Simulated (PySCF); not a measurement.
# CH4O (methanol): MP2/STO-3G

What is the vertical ionisation energy of CH4O (methanol) at MP2/STO-3G? The job is set up through a Python script.

The results are computed with PySCF 2.14.0.

6 further runs of the same task are left out: 6 set aside as unsound or not needed.

**Measured values to compare with.**

NIST CCCBDB quotes, for the gas: vertical ionisation energy 10.96 eV.

How close the calculation comes is told below.

## (1) Starting point

The species is CH4O (6 atoms), meant as a singlet with charge 0. SMILES: `CO`. The coordinates come from a PBE0-D4/def2-TZVP relaxation.

Bond lengths: C1–O2 1.409 Å, C1–H3 1.090 Å, C1–H4 1.097 Å, C1–H5 1.097 Å, O2–H6 0.959 Å. Angles: C1–O2–H6 108.5°, O2–C1–H3 107.0°, O2–C1–H4 112.4°, O2–C1–H5 112.4°, H3–C1–H4 108.1°, H3–C1–H5 108.1°, H4–C1–H5 108.6°.

## (2) The energy at MP2/STO-3G

input.py

```python
from pyscf import gto, mp

molecule = gto.Mole()
molecule.atom = '''
C     -0.167052    -0.391929    -0.520997
O     -0.311805     0.598098     1.946607
H     -1.634046    -1.830011    -0.682002
H      1.660691    -1.291817    -0.905557
H     -0.515328     1.047664    -1.971740
H      0.967729     1.867994     2.133690
'''
molecule.verbose = 4
molecule.max_memory = 1860
molecule.unit = 'bohr'
molecule.basis = 'sto-3g'
molecule.build()

mf = molecule.RHF()
mf.conv_tol = 1e-10
mf.kernel()
if not mf.converged:
    mf = mf.newton().run(mf.mo_coeff, mf.mo_occ)

pt = mp.MP2(mf, frozen=2).run()
energy = pt.e_tot
print(f'total energy: {energy:.8f} hartree')
```

On the command line:

```sh
$ OMP_NUM_THREADS=1 python input.py
```

What it wrote:

```text
PySCF version 2.14.0

[INPUT] num. atoms = 6
[INPUT] num. electrons = 18
[INPUT] charge = 0
[INPUT] spin (= nelec alpha-beta = 2S) = 0
[INPUT] symmetry False subgroup None
[INPUT] Mole.unit = bohr
[INPUT] Symbol           X                Y                Z      unit          X                Y                Z       unit  Magmom
[INPUT]  1 C     -0.088400111439  -0.207399895099  -0.275699739358 AA   -0.167052000000  -0.391929000000  -0.520997000000 Bohr   0.0
[INPUT]  2 O     -0.165000100251   0.316499831497   1.030100063017 AA   -0.311805000000   0.598098000000   1.946607000000 Bohr   0.0
[INPUT]  3 H     -0.864699904795  -0.968400116933  -0.360899916202 AA   -1.634046000000  -1.830011000000  -0.682002000000 Bohr   0.0
[INPUT]  4 H      0.878799831580  -0.683600117079  -0.479200127589 AA    1.660691000000  -1.291817000000  -0.905557000000 Bohr   0.0
[INPUT]  5 H     -0.272699833749   0.554399913501  -1.043399873859 AA   -0.515328000000   1.047664000000  -1.971740000000 Bohr   0.0
[INPUT]  6 H      0.512100133146   0.988499854935   1.129100123168 AA    0.967729000000   1.867994000000   2.133690000000 Bohr   0.0

nuclear repulsion = 40.4580056011504
number of shells = 10
number of NR pGTOs = 42
number of NR cGTOs = 14
basis = sto-3g
ecp = {}

******** <class 'pyscf.scf.hf.RHF'> ********
method = RHF
initial guess = minao
damping factor = 0
level_shift factor = 0
DIIS = <class 'pyscf.scf.diis.CDIIS'>
diis_start_cycle = 1
diis_space = 8
diis_damp = 0
SCF conv_tol = 1e-10
SCF conv_tol_grad = None
SCF max_cycles = 50
direct_scf = True
direct_scf_tol = 1e-13
Set gradient conv threshold to 1e-05
Initial guess from minao.
init E= -113.604231175563
  HOMO = -0.300468479217066  LUMO = 0.407320087544008  gap/eV = 19.25991
cycle= 1 E= -113.49095534369  delta_E= 0.113  |g|= 0.391  |ddm|= 2.66
  HOMO = -0.247727511354395  LUMO = 0.614290292998415  gap/eV = 23.45670
cycle= 2 E= -113.544314626882  delta_E= -0.0534  |g|= 0.088  |ddm|= 0.606
  HOMO = -0.350525744325075  LUMO = 0.592060963143444  gap/eV = 25.64909
cycle= 3 E= -113.54665595533  delta_E= -0.00234  |g|= 0.0161  |ddm|= 0.116
  HOMO = -0.356584096462832  LUMO = 0.588486804625929  gap/eV = 25.71669
cycle= 4 E= -113.546794197285  delta_E= -0.000138  |g|= 0.00237  |ddm|= 0.0352
  HOMO = -0.355578477344336  LUMO = 0.589601675220945  gap/eV = 25.71966
cycle= 5 E= -113.546796975716  delta_E= -2.78e-06  |g|= 0.000475  |ddm|= 0.00483
  HOMO = -0.355779725625441  LUMO = 0.589416521680873  gap/eV = 25.72010
cycle= 6 E= -113.546797118614  delta_E= -1.43e-07  |g|= 4.43e-05  |ddm|= 0.00126
  HOMO = -0.355786323136529  LUMO = 0.589426170313291  gap/eV = 25.72054
cycle= 7 E= -113.54679711982  delta_E= -1.21e-09  |g|= 8.07e-06  |ddm|= 0.000107
  HOMO = -0.355786581663834  LUMO = 0.589423392331544  gap/eV = 25.72047
cycle= 8 E= -113.54679711986  delta_E= -3.96e-11  |g|= 1.6e-06  |ddm|= 1.95e-05
  HOMO = -0.355786737123338  LUMO = 0.589423812927687  gap/eV = 25.72049
Extra cycle  E= -113.546797119861  delta_E= -1.45e-12  |g|= 6.64e-07  |ddm|= 3.19e-06
converged SCF energy = -113.546797119861

******** <class 'pyscf.mp.mp2.RMP2'> ********
nocc = 7, nmo = 12
frozen orbitals 2
E(RMP2) = -113.633406598372  E_corr = -0.0866094785101593
E(SCS-RMP2) = -113.644037323327  E_corr = -0.0972402034659673
E_corr(same-spin) = -0.00772058163025828
E_corr(oppo-spin) = -0.078888896879901
total energy: -113.63340660 hartree
```

It took 0.74 s on 1 thread of Arm Neoverse V1, shared host; peak memory 0.12 GiB.

## (3) The doublet cation

calc.py

```python
from pyscf import gto, mp

mol = gto.M(
    atom=[
    ('C', (-0.088400, -0.207400, -0.275700)),
    ('O', (-0.165000, 0.316500, 1.030100)),
    ('H', (-0.864700, -0.968400, -0.360900)),
    ('H', (0.878800, -0.683600, -0.479200)),
    ('H', (-0.272700, 0.554400, -1.043400)),
    ('H', (0.512100, 0.988500, 1.129100)),
],
    verbose=4,
    basis='sto-3g',
    spin=1,
    charge=1,
    max_memory=1860,
)

hf = mol.UHF()
hf.conv_tol = 1e-10
hf.kernel()
if not hf.converged:
    hf = hf.newton().run(hf.mo_coeff, hf.mo_occ)

pt = mp.MP2(hf, frozen=2).run()
energy = pt.e_tot
print('E = %.10f Eh' % energy)
```

On the command line:

```sh
$ OMP_NUM_THREADS=1 python calc.py
```

What it wrote:

```text
PySCF version 2.14.0

[INPUT] num. atoms = 6
[INPUT] num. electrons = 17
[INPUT] charge = 1
[INPUT] spin (= nelec alpha-beta = 2S) = 1
[INPUT] symmetry False subgroup None
[INPUT] Mole.unit = angstrom
[INPUT] Symbol           X                Y                Z      unit          X                Y                Z       unit  Magmom
[INPUT]  1 C     -0.088400000000  -0.207400000000  -0.275700000000 AA   -0.167051789412  -0.391929198235  -0.520997492543 Bohr   0.0
[INPUT]  2 O     -0.165000000000   0.316500000000   1.030100000000 AA   -0.311804810553   0.598098318425   1.946606880914 Bohr   0.0
[INPUT]  3 H     -0.864700000000  -0.968400000000  -0.360900000000 AA   -1.634046179911  -1.830010779029  -0.682002158356 Bohr   0.0
[INPUT]  4 H      0.878800000000  -0.683600000000  -0.479200000000 AA    1.660691318268  -1.291816778753  -0.905556758892 Bohr   0.0
[INPUT]  5 H     -0.272700000000   0.554400000000  -1.043400000000 AA   -0.515328314169   1.047664163459  -1.971740238371 Bohr   0.0
[INPUT]  6 H      0.512100000000   0.988500000000   1.129100000000 AA    0.967728748390   1.867994274133   2.133689767246 Bohr   0.0

nuclear repulsion = 40.4580026256667
number of shells = 10
number of NR pGTOs = 42
number of NR cGTOs = 14
basis = sto-3g
ecp = {}

******** <class 'pyscf.scf.uhf.UHF'> ********
method = UHF
initial guess = minao
damping factor = 0
level_shift factor = 0
DIIS = <class 'pyscf.scf.diis.CDIIS'>
diis_start_cycle = 1
diis_space = 8
diis_damp = 0
SCF conv_tol = 1e-10
SCF conv_tol_grad = None
SCF max_cycles = 50
direct_scf = True
direct_scf_tol = 1e-13
number electrons alpha = 9  beta = 8
Set gradient conv threshold to 1e-05
init E= -113.604230843475
[... the frontier-level lines of each cycle are left out ...]

cycle= 1 E= -113.181776701959  delta_E= 0.422  |g|= 0.251  |ddm|= 1.89
cycle= 2 E= -113.248664065762  delta_E= -0.0669  |g|= 0.139  |ddm|= 0.429
cycle= 3 E= -113.265310760637  delta_E= -0.0166  |g|= 0.0671  |ddm|= 0.154
cycle= 4 E= -113.277181971536  delta_E= -0.0119  |g|= 0.0218  |ddm|= 0.191
cycle= 5 E= -113.278463243252  delta_E= -0.00128  |g|= 0.00463  |ddm|= 0.0733
cycle= 6 E= -113.278502654237  delta_E= -3.94e-05  |g|= 0.0017  |ddm|= 0.0134
cycle= 7 E= -113.27850846211  delta_E= -5.81e-06  |g|= 0.00026  |ddm|= 0.00679
cycle= 8 E= -113.278508572071  delta_E= -1.1e-07  |g|= 0.000111  |ddm|= 0.000716
cycle= 9 E= -113.278508595204  delta_E= -2.31e-08  |g|= 4.57e-05  |ddm|= 0.000389
cycle= 10 E= -113.27850859784  delta_E= -2.64e-09  |g|= 1.47e-05  |ddm|= 0.000138
cycle= 11 E= -113.278508598172  delta_E= -3.32e-10  |g|= 4.61e-06  |ddm|= 4.33e-05
cycle= 12 E= -113.278508598209  delta_E= -3.76e-11  |g|= 1.36e-06  |ddm|= 1.49e-05
Extra cycle  E= -113.278508598212  delta_E= -2.53e-12  |g|= 8.3e-07  |ddm|= 2.28e-06
converged SCF energy = -113.278508598212  <S^2> = 0.75729867  2S+1 = 2.0072854

******** <class 'pyscf.mp.ump2.UMP2'> ********
nocc = (np.int64(7), np.int64(6)), nmo = (12, 12)
frozen orbitals 2
E(UMP2) = -113.357616360144  E_corr = -0.0791077619325138
E(SCS-UMP2) = -113.366571533843  E_corr = -0.088062935631523
E_corr(same-spin) = -0.00792274463941565
E_corr(oppo-spin) = -0.0711850172930982
E = -113.3576163601 Eh
```

Run time: 0.74 s. Hardware: 1 thread of Arm Neoverse V1, shared host; peak memory 0.12 GiB.

## (4) Summary of results

Level: MP2/STO-3G, 2 core orbitals frozen.

```
                                                                  quantity          value
                                                singlet CH4O: total energy  -113.63341 Eh
                        singlet CH4O: dipole moment (Hartree–Fock density)         1.48 D
                         singlet CH4O: HOMO energy (Hartree–Fock orbitals)       -9.68 eV
                         singlet CH4O: LUMO energy (Hartree–Fock orbitals)       16.04 eV
                       singlet CH4O: HOMO–LUMO gap (Hartree–Fock orbitals)       25.72 eV
                 singlet CH4O: correlation energy (2 core orbitals frozen)      -86.6 mEh
                                              doublet cation: total energy  -113.35762 Eh
doublet cation: HOMO energy (Hartree–Fock orbitals) (highest over α and β)      -21.82 eV
 doublet cation: LUMO energy (Hartree–Fock orbitals) (lowest over α and β)       -4.78 eV
               doublet cation: correlation energy (2 core orbitals frozen)      -79.1 mEh
                         doublet cation: ⟨S²⟩ of the reference determinant          0.757
                        vertical ionisation energy (to the doublet cation)       7.505 eV
```

In words: The vertical ionisation energy comes to 7.50 eV (724 kJ/mol). The measured vertical value is 10.96 eV (NIST CCCBDB): this level is 3.46 eV (32 %) too low. In a minimal basis such a difference can be off by several eV, whatever the method.
